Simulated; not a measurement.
Sb₂Pt:
```cif
data_Pt4Sb8
_chemical_formula_sum 'Sb8 Pt4'
_space_group_name_H-M_alt 'Pa-3'
_space_group_IT_number 205
_space_group_name_Hall '-P 2ac 2ab 3'
_cell_length_a 6.46196
_cell_length_b 6.46196
_cell_length_c 6.46196
_cell_angle_alpha 90.000
_cell_angle_beta 90.000
_cell_angle_gamma 90.000
loop_
_atom_site_label
_atom_site_type_symbol
_atom_site_symmetry_multiplicity
_atom_site_Wyckoff_symbol
_atom_site_fract_x
_atom_site_fract_y
_atom_site_fract_z
_atom_site_occupancy
Sb1 Sb 8 c 0.37460 0.37460 0.37460 1
Pt1 Pt 4 a 0.00000 0.00000 0.00000 1
```

Relaxed with PBEsol.

Problem. Which orbitals make up the states near the Fermi level in DFT-PBEsol with PAW potentials?

Solution. Within 0.5 eV of the Fermi level: Sb 5p 65 %, Pt 5d 18 %, Sb 5s 10 %, outside the projected shells 5 %. Projections are on Löwdin-orthogonalised atomic valence shells; empty p or d shells of many metals are not among them.

Problem. Tabulate the density of states.

Solution. States/eV per cell of 12 atoms, in 0.25 eV bins, energy from the Fermi level.

| E (eV) | total | Sb 5p | Pt 5d | Sb 5s |
|---|---|---|---|---|
| -7.85 | 0.29 | 0.02 | 0.02 | 0.23 |
| -7.60 | 0.13 | 0.01 | 0.01 | 0.12 |
| -7.35 | 0.01 | 0.00 | 0.00 | 0.01 |
| -7.10 | 0.00 | 0.00 | 0.00 | 0.00 |
| -6.85 | 0.00 | 0.00 | 0.00 | 0.00 |
| -6.60 | 0.00 | 0.00 | 0.00 | 0.00 |
| -6.35 | 0.00 | 0.00 | 0.00 | 0.00 |
| -6.10 | 3.43 | 2.08 | 0.71 | 0.11 |
| -5.85 | 14.21 | 7.51 | 4.36 | 0.70 |
| -5.60 | 9.87 | 5.17 | 3.71 | 0.33 |
| -5.35 | 14.85 | 6.46 | 7.37 | 0.31 |
| -5.10 | 15.19 | 4.86 | 9.81 | 0.18 |
| -4.85 | 9.77 | 2.91 | 6.42 | 0.17 |
| -4.60 | 6.79 | 2.20 | 3.90 | 0.30 |
| -4.35 | 10.08 | 2.89 | 6.14 | 0.54 |
| -4.10 | 15.87 | 3.88 | 10.72 | 0.68 |
| -3.85 | 24.47 | 3.38 | 19.64 | 0.64 |
| -3.60 | 21.76 | 1.47 | 19.35 | 0.32 |
| -3.35 | 17.87 | 1.20 | 15.74 | 0.39 |
| -3.10 | 10.70 | 1.95 | 7.57 | 0.71 |
| -2.85 | 11.51 | 3.48 | 6.58 | 0.87 |
| -2.60 | 6.99 | 3.42 | 2.76 | 0.54 |
| -2.35 | 3.93 | 1.99 | 1.64 | 0.15 |
| -2.10 | 10.33 | 5.59 | 3.85 | 0.51 |
| -1.85 | 8.95 | 5.45 | 2.58 | 0.51 |
| -1.60 | 8.46 | 5.91 | 1.68 | 0.45 |
| -1.35 | 4.97 | 3.62 | 0.81 | 0.23 |
| -1.10 | 7.28 | 5.52 | 1.02 | 0.29 |
| -0.85 | 8.97 | 7.16 | 0.87 | 0.31 |
| -0.60 | 5.62 | 4.45 | 0.52 | 0.23 |
| -0.35 | 2.84 | 2.27 | 0.20 | 0.13 |
| -0.10 | 1.32 | 1.05 | 0.09 | 0.07 |
| 0.15 | 1.25 | 0.57 | 0.42 | 0.21 |
| 0.40 | 2.86 | 1.42 | 0.82 | 0.46 |
| 0.65 | 5.54 | 2.93 | 1.41 | 0.87 |
| 0.90 | 5.24 | 2.93 | 1.22 | 0.76 |
| 1.15 | 5.14 | 3.04 | 1.07 | 0.68 |
| 1.40 | 5.10 | 3.17 | 0.96 | 0.59 |
| 1.65 | 6.40 | 4.15 | 1.12 | 0.62 |
| 1.90 | 3.83 | 2.53 | 0.65 | 0.30 |
| 2.15 | 6.20 | 4.17 | 1.02 | 0.46 |
| 2.40 | 5.49 | 3.73 | 0.81 | 0.36 |
| 2.65 | 5.98 | 4.06 | 0.86 | 0.32 |
| 2.90 | 4.86 | 3.35 | 0.61 | 0.22 |
| 3.15 | 8.83 | 6.30 | 0.93 | 0.34 |
| 3.40 | 10.14 | 7.34 | 0.94 | 0.35 |
| 3.65 | 7.91 | 5.71 | 0.61 | 0.30 |
| 3.90 | 5.02 | 3.63 | 0.32 | 0.16 |
| 4.15 | 4.09 | 2.91 | 0.23 | 0.12 |
| 4.40 | 3.33 | 2.01 | 0.16 | 0.11 |
| 4.65 | 5.26 | 2.35 | 0.16 | 0.26 |

The cell was relaxed with PBEsol under the symmetry of its start. The run is not spin-polarised. The measured gap is 0.11 eV (0 K or low temperature; as given in Y. Saeed, N. Singh, D. Parker et al., Journal of Applied Physics (2013), arXiv:1402.4256), which this level misses. Scalar-relativistic: spin–orbit coupling is off unless named, which matters more the heavier the elements.

Potentials: the later of the program's two PAW sets.
